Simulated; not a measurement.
CdS (wurtzite, space group No. 186), the unnamed program at the PBE level (PAW), all energies at zero smearing, with the estimated change up to a 700 eV cutoff added, with one set of potentials and settings (totals compare only within such a set). Cell of 4 atoms (2 Cd, 2 S): -18315.668 eV.

```
element                reference phase  E (eV/atom)
-------  -----------------------------  -----------
Cd       P6_3/mmc, 2 atoms in the cell   -8254.4547
S           Fddd, 32 atoms in the cell    -902.0599
```

Formation energy per atom, worked out: (-18315.668 − 2×(-8254.4547) − 2×(-902.0599))/4 = -0.660 eV/atom (-64 kJ per mol of atoms), at 0 K, without zero-point energy or fitted corrections.

Measured, for comparison: ΔH_f (eV/atom) -0.78 [room temperature; 298 K; as given in Yubo Zhang, Daniil A. Kitchaev, Julia Yang et al., npj Computational Materials (2018), doi:10.1038/s41524-018-0065-z] against -0.66. The calculation is for a static lattice.

Space group P6_3mc (wurtzite). The PBE relaxation kept the symmetry of its start. The references are the lowest solids computed at this level, not always the standard phases.

Potentials: the later of the program's two PAW sets.
